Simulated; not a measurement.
# CHNa (triplet): one geometry, many settings at scale of all distances = 1.963

Aim: run CHNa (triplet) at one geometry under a spread of methods and options, and see what each costs and gives.

Program: an electronic-structure code, Gaussian basis. Level of theory: the settings change from run to run. These are calculated values, not measurements.

29 further runs of the same task are left out: 16 for a known fault of the program, 10 that didn't finish, 3 set aside as unsound or not needed. Runs told in other sessions of the task aren't counted.

### 1 What is computed

The geometry derives from a PBE0/def2-TZVP stationary point (not a proven minimum). All distances are scaled together.

3 atoms, charge 0, spin multiplicity 3.

Atoms are counted from 1 here; the program's logs count them from 0.

No contacts short enough for the rule that draws bonds.

### 2 NEVPT4(SD)(4,3)/cc-pVDZ

in.yaml reads:

```yaml
crystal:
  periodic: [false, false, false]
  atoms:
    - {symbol: C, position_ang: [0.000000, 0.000000, 0.712053]}
    - {symbol: Na, position_ang: [0.000000, 0.000000, -3.587349]}
    - {symbol: H, position_ang: [0.000000, 0.000000, 2.875296]}
basis:
  gaussian: {orbitals: cc-pVDZ}
magnetization: {spin_polarized: false, initial_magnetization: 2}
correlation: {method: fic_nevpt4_sd, electrons: outside_noble_gas, active_space: {window: {electrons: 4, orbitals: 3}}}
accuracy: high
```

Command:

```console
> dft run in.yaml --threads 1 --pin off --events-out ev --progress --plain --max-ram 2393MiB
```

Standard output (excerpt; [...] marks lines left out):

```text
Functional definition: HF
  name "HF"
  cite "Fock, Z. Phys. 61, 126 (1930) doi:10.1007/BF01340294"
  parent pbe
[...]
692 factors; integrals over basis functions are off by at most 3.5e-9 eV
[...]
mean field -5441.57708938 eV, -199.9742696012 hartree, gradient 3.4e-8 eV, S^2 2.000000; 9 other end points of the search recorded, 0 dependent functions left out
reference -5441.57708938 eV, -199.9742696012 hartree; 10, 8 occupied and 27, 29 virtual orbitals, 692 factors
state -5441.57708938 eV, -199.9742696012 hartree
state -5441.57708938 eV, -199.9742696012 hartree; corrected -5445.29597210 eV, -200.1109360204 hartree
state -5441.47558279 eV, -199.9705393029 hartree
state -5441.47558279 eV, -199.9705393029 hartree; corrected -5445.05794515 eV, -200.1021886913 hartree
state -5441.57708938 eV, -199.9742696012 hartree; corrected -5445.29597210 eV, -200.1109360204 hartree
state -5440.82567446 eV, -199.9466556122 hartree
state -5440.82567446 eV, -199.9466556122 hartree; corrected -5443.36824447 eV, -200.0400933368 hartree
state -5441.57708938 eV, -199.9742696012 hartree; corrected -5445.29597210 eV, -200.1109360204 hartree
WARN: 1 active orbitals are nearly empty or full. The corrections depend on them more than the energy does, and are more stable in an active space without them
Total energy: -5445.29597210 eV, -200.1109360204 hartree
```

Run time: 2.5 s. Hardware: 1 thread of Arm Neoverse V2, shared host.

From the report: 4 determinants; active occupations 2.00, 1.00, 1.00. 

### 3 CCSD on ROHF/cc-pVDZ

Changes to in.yaml since step 2:

```diff
@@ -9,3 +9,4 @@
 magnetization: {spin_polarized: false, initial_magnetization: 2}
-correlation: {method: fic_nevpt4_sd, electrons: outside_noble_gas, active_space: {window: {electrons: 4, orbitals: 3}}}
+correlation: {method: ccsd, electrons: outside_noble_gas}
 accuracy: high
+scf: {omitted_lower_state_checks: [cluster_reference]}
```

The command is unchanged.

Standard output (excerpt; [...] marks lines left out):

```text
Functional definition: HF
  name "HF"
  cite "Fock, Z. Phys. 61, 126 (1930) doi:10.1007/BF01340294"
  parent pbe
[...]
692 factors; integrals over basis functions are off by at most 3.5e-9 eV
[...]
mean field -5441.57708938 eV, -199.9742696012 hartree, gradient 3.4e-8 eV, S^2 2.000000; 9 other end points of the search recorded, 0 dependent functions left out
6 core orbitals not correlated: weight in the atoms' cores, before any rotation towards them, 1.000 or more for the frozen orbitals, at most 0.000 for the correlated occupied ones
reference -5441.57708938 eV, -199.9742696012 hartree; 4, 2 occupied and 27, 29 virtual orbitals, 692 factors
second order -2.72181567 eV of doubles, -0.07461507 eV of singles
cycle   1  -3.45877446 eV  change   -6.6e-1 eV  update   1.1e-1
[...]
cycle  45  -4.15136366 eV  change   5.5e-11 eV  update  4.9e-10
Total energy: -5445.72845304 eV, -200.1268294018 hartree
Checks for a lower state left out: cluster_reference
```

It took 1.5 s on 1 thread of Arm Neoverse V2, shared host.

From the report: correlation -4.1514 eV; T1 0.067; largest double amplitude 0.19.

### 4 CCSD on ROHF/cc-pVDZ

Changes to in.yaml since step 3:

```diff
@@ -10,3 +10 @@
 correlation: {method: ccsd, electrons: outside_noble_gas}
-accuracy: high
-scf: {omitted_lower_state_checks: [cluster_reference]}
```

Launched as before.

Standard output (excerpt; [...] marks lines left out):

```text
Functional definition: HF
  name "HF"
  cite "Fock, Z. Phys. 61, 126 (1930) doi:10.1007/BF01340294"
  parent pbe
[...]
342 factors; integrals over basis functions are off by at most 2.1e-3 eV
[...]
mean field -5441.57705747 eV, -199.9742684284 hartree, gradient 5.1e-6 eV, S^2 2.000000; 17 other end points of the search recorded, 0 dependent functions left out
[...]
determinant -5441.57705747 eV, -199.9742684284 hartree, with singles and doubles -5445.73376737 eV, -200.1270247000 hartree
determinant -5441.47551057 eV, -199.9705366489 hartree, with singles and doubles -5445.37450517 eV, -200.1138220574 hartree
determinant -5440.82561219 eV, -199.9466533241 hartree, with singles and doubles -5443.64159680 eV, -200.0501388496 hartree
determinant -5440.57179738 eV, -199.9373258016 hartree, with singles and doubles -5443.45047682 eV, -200.0431153197 hartree
[...]
determinant -5441.57705747 eV, -199.9742684284 hartree, with singles and doubles -5445.72841983 eV, -200.1268281814 hartree
determinant -5441.47551057 eV, -199.9705366489 hartree, with singles and doubles -5445.43032701 eV, -200.1158734722 hartree
determinant -5441.20112946 eV, -199.9604533291 hartree, with singles and doubles -5445.71352130 eV, -200.1262806705 hartree
determinant -5441.20112946 eV, -199.9604533291 hartree, with singles and doubles -5445.72637689 eV, -200.1267531049 hartree
unrestricted determinant -5443.38411822 eV, -200.0406766862 hartree, S^2 2.8517
6 core orbitals not correlated: weight in the atoms' cores, before any rotation towards them, 1.000 or more for the frozen orbitals, at most 0.000 for the correlated occupied ones
reference -5441.57705747 eV, -199.9742684284 hartree; 4, 2 occupied and 27, 29 virtual orbitals, 342 factors
second order -2.72177472 eV of doubles, -0.07461543 eV of singles
cycle   1  -4.15136232 eV  change    4.0e-8 eV  update   4.5e-6
Total energy: -5445.72841979 eV, -200.1268281800 hartree
```

Run time: 4 s. Hardware: 1 thread of Arm Neoverse V2, shared host.

From the report: correlation -4.1514 eV; T1 0.067; largest double amplitude 0.19.

### 5 MRCISD+Q(6,5)/cc-pVDZ

Changes to in.yaml since step 4:

```diff
@@ -9,2 +9,2 @@
 magnetization: {spin_polarized: false, initial_magnetization: 2}
-correlation: {method: ccsd, electrons: outside_noble_gas}
+correlation: {method: fic_mrcisd_q, electrons: outside_noble_gas, active_space: {window: {electrons: 6, orbitals: 5}, states: [{multiplicity: 3, weights: [0.5, 0.5]}]}}
```

Launched as before.

Standard output (excerpt; [...] marks lines left out):

```text
Functional definition: HF
  name "HF"
  cite "Fock, Z. Phys. 61, 126 (1930) doi:10.1007/BF01340294"
  parent pbe
[...]
647 factors; integrals over basis functions are off by at most 1.2e-7 eV
[...]
mean field -5441.57708934 eV, -199.9742695999 hartree, gradient 5.2e-6 eV, S^2 2.000000; 9 other end points of the search recorded, 0 dependent functions left out
reference -5441.57708934 eV, -199.9742695999 hartree; 10, 8 occupied and 27, 29 virtual orbitals, 647 factors
state -5443.67461049 eV, -200.0513520804 hartree
state -5442.67548564 eV, -200.0146349192 hartree
contracted CI cycle   1: correlation 0.00000000 eV, 0.0000000000 hartree, residual 1.06e1 eV
contracted CI cycle   2: correlation -2.04256573 eV, -0.0750629059 hartree, residual 2.34e0 eV
contracted CI cycle   3: correlation -2.17513964 eV, -0.0799349073 hartree, residual 1.02e0 eV
[...]
contracted CI cycle   5: correlation -2.17520259 eV, -0.0799372208 hartree, residual 9.81e-2 eV
contracted CI cycle   6: correlation -2.17543631 eV, -0.0799458099 hartree, residual 3.51e-2 eV
contracted CI cycle   7: correlation -2.17548741 eV, -0.0799476876 hartree, residual 2.62e-2 eV
contracted CI cycle   8: correlation -2.17551361 eV, -0.0799486504 hartree, residual 1.41e-2 eV
contracted CI cycle   9: correlation -2.17551882 eV, -0.0799488421 hartree, residual 5.95e-3 eV
contracted CI cycle  10: correlation -2.17551993 eV, -0.0799488830 hartree, residual 3.31e-3 eV
contracted CI cycle  11: correlation -2.17552038 eV, -0.0799488993 hartree, residual 2.12e-3 eV
contracted CI cycle  12: correlation -2.17552055 eV, -0.0799489054 hartree, residual 1.26e-3 eV
contracted CI cycle  13: correlation -2.17552059 eV, -0.0799489071 hartree, residual 5.65e-4 eV
state -5442.67548564 eV, -200.0146349192 hartree; corrected -5444.96637390 eV, -200.0988235100 hartree
Total energy: -5445.48110622 eV, -200.1177395740 hartree
```

It took 3.8 s on 1 thread of Arm Neoverse V2, shared host.

From the report: 48 determinants; active occupations (of the averaged states) 2.00, 1.32, 1.00, 1.00, 0.68.

### 6 CCSD on ROHF/6-31G

in.yaml reads:

```yaml
crystal:
  periodic: [false, false, false]
  atoms:
    - {symbol: C, position_ang: [0.000000, 0.000000, 0.712053]}
    - {symbol: Na, position_ang: [0.000000, 0.000000, -3.587349]}
    - {symbol: H, position_ang: [0.000000, 0.000000, 2.875296]}
basis:
  gaussian: {orbitals: 6-31G}
magnetization: {spin_polarized: false, initial_magnetization: 2}
correlation: {method: ccsd, electrons: outside_noble_gas}
output: {forces: true}
```

The command is unchanged.

Standard output (excerpt; [...] marks lines left out):

```text
Functional definition: HF
  name "HF"
  cite "Fock, Z. Phys. 61, 126 (1930) doi:10.1007/BF01340294"
  parent pbe
[...]
291 factors; integrals over basis functions are off by at most 1.9e-4 eV
[...]
mean field -5440.99366478 eV, -199.9528291426 hartree, gradient 2.8e-6 eV, S^2 2.000000; 17 other end points of the search recorded, 0 dependent functions left out
[...]
determinant -5440.99366478 eV, -199.9528291426 hartree, with singles and doubles -5444.23361825 eV, -200.0718952365 hartree
determinant -5440.69310020 eV, -199.9417835980 hartree, with singles and doubles -5443.60191182 eV, -200.0486804535 hartree
determinant -5440.26325226 eV, -199.9259869778 hartree, with singles and doubles -5441.98831416 eV, -199.9893818333 hartree
determinant -5440.04053821 eV, -199.9178023874 hartree, with singles and doubles -5441.83200310 eV, -199.9836375079 hartree
[...]
6 core orbitals not correlated: weight in the atoms' cores, before any rotation towards them, 1.000 or more for the frozen orbitals, at most 0.000 for the correlated occupied ones
reference -5440.99366478 eV, -199.9528291426 hartree; 4, 2 occupied and 14, 16 virtual orbitals, 291 factors
second order -1.89507822 eV of doubles, -0.01301253 eV of singles
cycle   1  -3.24405406 eV  change   -2.5e-6 eV  update   4.4e-6
[...]
cycle   6  -3.24405447 eV  change    4.9e-7 eV  update   6.6e-7
WARN: the results are in doubt because among natural orbitals full CI differs from the method by -0.084 eV
[...]
Total energy: -5444.23771925 eV, -200.0720459456 hartree
Atom 0 at     0.000000     0.000000     0.712053 Å, force    -0.000000    -0.000000     1.550095 eV/Å
Atom 1 at     0.000000     0.000000    -3.587349 Å, force    -0.000000     0.000000    -0.001780 eV/Å
Atom 2 at     0.000000     0.000000     2.875296 Å, force    -0.000000    -0.000000    -1.548315 eV/Å
Dipole moment:     0.000000    -0.000000     0.063804 e Å
In doubt: among natural orbitals full CI differs from the method by -0.084 eV
```

Run time: 2.1 s. Hardware: 1 thread of Arm Neoverse V2, shared host.

From the report: correlation -3.2441 eV; T1 0.063; largest double amplitude 0.21. Mind the lines of doubt at the end of the log.

(Continued in part 2 of 2.)
